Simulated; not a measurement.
# SiF2: inputs that go wrong

2 inputs were typed for SiF2. Each is run as it stands; the log then has to tell whether the result can be used.

The runs use an electronic-structure code, Gaussian basis; the settings change from run to run.

## Step 1: The relaxed structure

The geometry comes from an earlier relaxation with r2SCAN-D4 in a triple-zeta def2 set; it is a stationary point.

3 atoms, charge 0, spin multiplicity 1.

Atoms are counted from 1 here; the program's logs count them from 0.

Bond lengths: Si1–F2 1.604 Å, Si1–F3 1.604 Å. Angles: F2–Si1–F3 100.5°.

## Step 2: Attempt 1

in.yaml reads:

```yaml
crystal:
  periodic: [false, false, false]
  atoms:
    - {symbol: Si, position_ang: [0.004485, -0.007056, -0.683243]}
    - {symbol: F, position_ang: [1.230771, -0.018833, 0.349952]}
    - {symbol: F, position_ang: [-1.235256, 0.025889, 0.333282]}
basis:
  gaussian: {orbitals: cc-pVTZ-DK}
total_charge: 4
magnetization: {spin_polarized: true, initial_magnetization: 0}
hamiltonian: {xc: {name: SVWN5}}
```

The run is started by

```sh
$ dft run in.yaml --threads 4 --pin off --events-out ev --progress --plain --max-ram 3916MiB
```

Standard output:

```text
Functional definition: SVWN5
  name "SVWN5"
  cite "Dirac, Proc. Camb. Phil. Soc. 26, 376 (1930) doi:10.1017/S0305004100016108"
  cite "Slater, Phys. Rev. 81, 385 (1951) doi:10.1103/PhysRev.81.385"
  cite "Vosko, Wilk & Nusair, Can. J. Phys. 58, 1200 (1980) doi:10.1139/p80-159"
  exchange = slater_x
  correlation = vwn5_c
561 factors; their error is unknown
mean field evaluation 1: about -13128.9979 eV, gradient 1.2e2 eV
mean field evaluation 2: about -12907.9021 eV, gradient 2.4e2 eV
mean field evaluation 4: about -13148.2137 eV, gradient 6.1e1 eV
mean field evaluation 8: about -13163.5136 eV, gradient 2.7e1 eV
mean field evaluation 16: about -13166.7652 eV, gradient 4.6e-4 eV
mean field evaluation 32: about -13167.7469 eV, gradient 6.2e-3 eV
mean field evaluation 64: about -13167.6196 eV, gradient 1.7e-1 eV
mean field evaluation 96: about -13128.9979 eV, gradient 1.2e2 eV
mean field evaluation 128: about -13167.3875 eV, gradient 5.0e-4 eV
mean field evaluation 160: about -13167.2934 eV, gradient 2.2e0 eV
mean field evaluation 192: about -13167.7242 eV, gradient 1.2e-2 eV
mean field evaluation 224: about -13167.6025 eV, gradient 1.5e-1 eV
mean field evaluation 256: about -13166.5351 eV, gradient 6.3e0 eV
mean field -13167.74565526 eV, -483.9057274124 hartree, gradient 1.2e-6 eV, S^2 0.988124; 22 other end points of the search recorded, 0 dependent functions left out
reference -13167.74567206 eV, -483.9057280296 hartree; 14, 14 occupied and 80, 80 virtual orbitals, 561 factors
Total energy: -13167.74567206 eV, -483.9057280296 hartree
Relativity: scalar
```

It took 2.5 s on 4 threads of Intel Xeon 6975P-C, shared host.

**Diagnosis.** It ended without an error, which proves nothing about the input. The charge is far from anything that the molecule holds. It asks for charge +4; the species has 0. Its energy belongs to another ion. Cure: type the charge that the molecule really has.

## Step 3: Attempt 2

in.yaml reads:

```yaml
crystal:
  periodic: [false, false, false]
  atoms:
    - {symbol: Si, position_ang: [0.005606, -0.008820, -0.854054]}
    - {symbol: F, position_ang: [1.538464, -0.023541, 0.437439]}
    - {symbol: F, position_ang: [-1.544070, 0.032361, 0.416602]}
basis:
  gaussian: {orbitals: aug-cc-pVDZ}
hamiltonian: {xc: {name: TPSS}}
scf: {lower_state_search: off}
output: {forces: true}
```

Launched as before.

Standard output:

```text
Error: YAML parse error: error: line 9 column 19: hamiltonian.xc: no functional is named "TPSS"; the names, which are not case-sensitive, are SVWN5, SPW92, PBE, PBE0, PBEsol, revPBE, revPBE0, RPBE, rPW86-PBE, HSE06, wPBEh, LC-wPBE, HISS, HF, BLYP, B3LYP, B3LYP5, BHLYP, CAM-B3LYP, r2SCAN, r2SCANh, r2SCAN0, r2SCAN50, B97, wB97, wB97X, wB97X-V, B97M-V, wB97M-V, B2PLYP, B2GP-PLYP, PBE0-DH, PBE-QIDH
  --> <input>:9:19
   |
 7 | basis:
 8 |   gaussian: {orbitals: aug-cc-pVDZ}
 9 | hamiltonian: {xc: {name: TPSS}}
   |                   ^ hamiltonian.xc: no functional is named "TPSS"; the names, which are not case-sensitive, are SVWN5, SPW92, PBE, PBE0, PBEsol, revPBE, revPBE0, RPBE, rPW86-PBE, HSE06, wPBEh, LC-wPBE, HISS, HF, BLYP, B3LYP, B3LYP5, BHLYP, CAM-B3LYP, r2SCAN, r2SCANh, r2SCAN0, r2SCAN50, B97, wB97, wB97X, wB97X-V, B97M-V, wB97M-V, B2PLYP, B2GP-PLYP, PBE0-DH, PBE-QIDH
10 | scf: {lower_state_search: off}
11 | output: {forces: true}
   |
```

It took 0.05 s on 4 threads of Intel Xeon 6975P-C, shared host.

**Diagnosis.** Refused before any calculation. The method's name isn't one that the program takes here. Its coordinates are also moved off the relaxed structure (shortest distance 2.00 Å, against 1.60 Å), and have to be restored too. To mend it, name a functional that the program knows.

## Step 4: How the tries ended

```
attempt             level      ended                                                    cause    time
      1  SVWN5/cc-pVTZ-DK  converged  the charge is far from anything that the molecule holds   2.5 s
      2  TPSS/aug-cc-pVDZ    refused  the method's name isn't one that the program takes here  0.05 s
```

**Reading.** 1 converged, 1 refused. A refusal costs next to no computing time. The dangerous case is the input that converges on a wrong geometry, charge, spin, basis or grid: often only a look at the input shows it.
